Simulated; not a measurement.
# The cluster Ag2Cl+: one molecule under many settings

How do the results and run time of the cluster Ag2Cl+ respond when the settings are drawn wide?

Method: the settings change from run to run; program: unnamed code, Gaussian basis.

1 further run of the same task is left out (set aside as unsound or not needed).

### Step 1. The molecule

The structure was relaxed beforehand with PBE0-D4 in a triple-zeta def2 set. Ag takes a core potential in def2 sets; no spin-orbit term is included.

3 atoms, charge 1, spin multiplicity 1.

Atoms are counted from 1 here; the program's logs count them from 0.

Bond lengths: Ag1–Cl3 2.387 Å, Ag2–Cl3 2.387 Å. Angles: Ag1–Cl3–Ag2 122.0°.

### Step 2. B97/def2-TZVP

in.yaml

```yaml
crystal:
  periodic: [false, false, false]
  atoms:
    - {symbol: Ag, position_ang: [1.993540, 0.329423, 0.651797]}
    - {symbol: Ag, position_ang: [-1.706159, -1.042204, -0.714418]}
    - {symbol: Cl, position_ang: [-0.287381, 0.712781, 0.062621]}
basis:
  gaussian: {orbitals: def2-TZVP}
total_charge: 1
hamiltonian: {xc: {name: B97}}
```

Launch:

```sh
$ dft run in.yaml --threads 4 --pin off --events-out ev --progress --plain --max-ram 3916MiB
```

The log of the run:

```text
Functional definition: B97
  name "B97"
  cite "Becke, J. Chem. Phys. 107, 8554 (1997) doi:10.1063/1.475007"
  parameter cx = 0.1943
  parameter cx0 = 0.8094
  parameter cx1 = 0.5073
  parameter cx2 = 0.7481
  parameter css0 = 0.1737
  parameter css1 = 2.3487
  parameter css2 = -2.4868
  parameter cos0 = 0.9454
  parameter cos1 = 0.7471
  parameter cos2 = -4.5961
  exchange = spin_sum(e_x_unif_s*poly(b97_u_x, cx0, cx1, cx2)) + cx*exact_x
  correlation = spin_sum(e_c_pw_same_spin*poly(b97_u_same, css0, css1, css2))
      + integral(e_c_pw_opposite_spin*poly(b97_u_opposite, cos0, cos1, cos2))
979 factors; their error is unknown
mean field evaluation 1: about -20507.7518 eV, gradient 8.0e1 eV
mean field evaluation 2: about -20493.3891 eV, gradient 1.3e2 eV
mean field evaluation 4: about -20516.6373 eV, gradient 3.9e0 eV
mean field evaluation 8: about -20516.6686 eV, gradient 2.5e-2 eV
mean field evaluation 16: about -20516.7386 eV, gradient 2.6e-5 eV
mean field -20516.73856973 eV, -753.9762356926 hartree, gradient 2.6e-5 eV, S^2 0.000000; 0 other end points of the search recorded, 0 dependent functions left out
reference -20516.73860202 eV, -753.9762368793 hartree; 27, 27 occupied and 90, 90 virtual orbitals, 979 factors
Total energy: -20516.73860202 eV, -753.9762368793 hartree
```

Wall time 3 s (4 threads of Arm Neoverse V1, shared host).

### Step 3. B2GP-PLYP/def2-mTZVP

Set apart from the defaults: charge +2, multiplicity 2.

in.yaml, as its differences from that of step 2:

```diff
@@ -7,4 +7,5 @@
 basis:
-  gaussian: {orbitals: def2-TZVP}
-total_charge: 1
-hamiltonian: {xc: {name: B97}}
+  gaussian: {orbitals: def2-mTZVP}
+total_charge: 2
+magnetization: {spin_polarized: true, initial_magnetization: 1}
+hamiltonian: {xc: {name: B2GP-PLYP}}
```

The command is unchanged.

The log of the run (excerpt; [...] marks lines left out):

```text
Functional definition: B2GP-PLYP
  name "B2GP-PLYP"
  cite "Karton, Tarnopolsky, Lamère, Schatz & Martin, J. Phys. Chem. A 112, 12868 (2008) doi:10.1021/jp801805p"
  cite "Becke, Phys. Rev. A 38, 3098 (1988) doi:10.1103/PhysRevA.38.3098"
  cite "Lee, Yang & Parr, Phys. Rev. B 37, 785 (1988) doi:10.1103/PhysRevB.37.785"
[...]
957 factors; integrals over basis functions are off by at most 4.8e-4 eV
[...]
mean field -20476.07359801 eV, -752.4818255459 hartree, gradient 2.7e-6 eV, S^2 0.755795; 4 other end points of the search recorded, 0 dependent functions left out
5 core orbitals not correlated: weight in the atoms' cores, before any rotation towards them, 1.000 or more for the frozen orbitals, at most 0.000 for the correlated occupied ones
reference -20476.07369728 eV, -752.4818291938 hartree; 22, 21 occupied and 61, 62 virtual orbitals, 957 factors
second order -15.33600283 eV of doubles, -0.00000000 eV of singles
Total energy: -20481.59465830 eV, -752.6847207689 hartree
```

Run time: 8 s. Hardware: 4 threads of Arm Neoverse V1, shared host.

⟨S²⟩ 0.756.

### Step 4. PBEsol/def2-TZVP

This run has charge +2, multiplicity 2, atoms shaken by 0.03 Å, a point charge of 2.00 e beside it, D3(BJ) dispersion, relativity set to scalar.

in.yaml

```yaml
crystal:
  periodic: [false, false, false]
  atoms:
    - {symbol: Ag, position_ang: [2.020619, 0.290003, 0.590677]}
    - {symbol: Ag, position_ang: [-1.659388, -1.065177, -0.714756]}
    - {symbol: Cl, position_ang: [-0.274821, 0.749039, 0.013472]}
basis:
  gaussian: {orbitals: def2-TZVP, point_charges: [{charge: 2.00, position_ang: [5.771, 0.701, 0.164]}]}
total_charge: 2
magnetization: {spin_polarized: true, initial_magnetization: 1}
hamiltonian: {xc: {name: PBEsol}, dispersion: d3bj, pseudopotentials: {relativity: scalar}}
output: {forces: true}
```

Same command.

The log of the run (excerpt; [...] marks lines left out):

```text
Functional definition: PBEsol
  name "PBEsol"
  cite "Perdew et al., Phys. Rev. Lett. 100, 136406 (2008) doi:10.1103/PhysRevLett.100.136406"
  cite "Perdew, Burke & Ernzerhof, Phys. Rev. Lett. 77, 3865 (1996) doi:10.1103/PhysRevLett.77.3865"
  parent pbesol
[...]
962 factors; their error is unknown
[...]
mean field -20491.94708667 eV, -753.0651654943 hartree, gradient 2.4e-6 eV, S^2 0.751949; 8 other end points of the search recorded, 0 dependent functions left out
[...]
reference -20491.94713687 eV, -753.0651673393 hartree; 27, 26 occupied and 90, 91 virtual orbitals, 962 factors
Total energy: -20491.99495341 eV, -753.0669245648 hartree
Relativity: scalar
Atom 0 at     2.020619     0.290003     0.590677 Å, force    -1.207313    -0.167983     0.397703 eV/Å
Atom 1 at    -1.659388    -1.065177    -0.714756 Å, force    -0.555632    -0.046333    -0.085833 eV/Å
Atom 2 at    -0.274821     0.749039     0.013472 Å, force    -0.254937    -0.081218    -0.143119 eV/Å
Dipole moment:    -0.852200    -0.473726    -0.210408 e Å
```

Wall time 11 s (4 threads of Arm Neoverse V1, shared host).

Largest force 1.282 eV/Å, ⟨S²⟩ 0.752.

### Step 5. HSE06/def2-mTZVPP

Options: atoms shaken by 0.15 Å, D4 dispersion, the search for lower states set to off.

in.yaml

```yaml
crystal:
  periodic: [false, false, false]
  atoms:
    - {symbol: Ag, position_ang: [1.827568, 0.434551, 0.571683]}
    - {symbol: Ag, position_ang: [-1.731552, -1.068753, -0.465467]}
    - {symbol: Cl, position_ang: [-0.307104, 0.620643, 0.284432]}
basis:
  gaussian: {orbitals: def2-mTZVPP}
total_charge: 1
hamiltonian: {xc: {name: HSE06}, dispersion: d4}
scf: {lower_state_search: off}
```

Launched as before.

The log of the run (excerpt; [...] marks lines left out):

```text
Functional definition: HSE06
  name "HSE06"
  cite "Heyd, Scuseria & Ernzerhof, J. Chem. Phys. 118, 8207 (2003) doi:10.1063/1.1564060"
  cite "Krukau, Vydrov, Izmaylov & Scuseria, J. Chem. Phys. 125, 224106 (2006) doi:10.1063/1.2404663"
  cite "Heyd & Scuseria, J. Chem. Phys. 120, 7274 (2004) doi:10.1063/1.1668634"
  cite "Ernzerhof & Perdew, J. Chem. Phys. 109, 3313 (1998) doi:10.1063/1.476928"
  cite "Perdew, Burke & Ernzerhof, Phys. Rev. Lett. 77, 3865 (1996) doi:10.1103/PhysRevLett.77.3865"
  parent pbe
[...]
  # The whole range is PBE's own exchange, as in plane waves. The composition of these papers is wPBEh.
[...]
1013 factors; integrals over basis functions are off by at most 4.3e-4 eV
69 factors; integrals over basis functions are off by at most 2.0e-5 eV
[...]
mean field -20512.33497846 eV, -753.8144066984 hartree, gradient 4.0e-6 eV, S^2 0.000000; 0 other end points of the search recorded, 0 dependent functions left out
reference -20512.33502670 eV, -753.8144084713 hartree; 27, 27 occupied and 66, 66 virtual orbitals, 1013 factors
Total energy: -20512.41404066 eV, -753.8173121807 hartree
Checks for a lower state left out: stability, starts, cluster_reference, orbital_swaps, neighbouring_geometries, increment
```

Wall time 0.95 s (4 threads of Arm Neoverse V1, shared host).

### Step 6. All runs side by side

| level | charge | multiplicity | geometry | functions | energy (eV) | time |
| --- | --- | --- | --- | --- | --- | --- |
| B97/def2-TZVP | 1 | 1 | relaxed | 117 | -20516.739 | 3 s |
| B2GP-PLYP/def2-mTZVP | 2 | 2 | relaxed | 88 | -20481.595 | 8 s |
| PBEsol/def2-TZVP | 2 | 2 | shaken, point charge | 117 | -20491.995 | 11 s |
| HSE06/def2-mTZVPP | 1 | 1 | shaken | 93 | -20512.414 | 0.95 s |

### Step 7. Results

| quantity | value |
| --- | --- |
| runs | 4 |
| quickest | HSE06/def2-mTZVPP, 0.95 s |
| slowest | PBEsol/def2-TZVP, 11 s |

What this shows: The runs differ in state or geometry as well as level, so their energies can't be set against each other. Run time spans a factor of 12, from HSE06/def2-mTZVPP to PBEsol/def2-TZVP. The jobs differ in tasks and options as well as level.
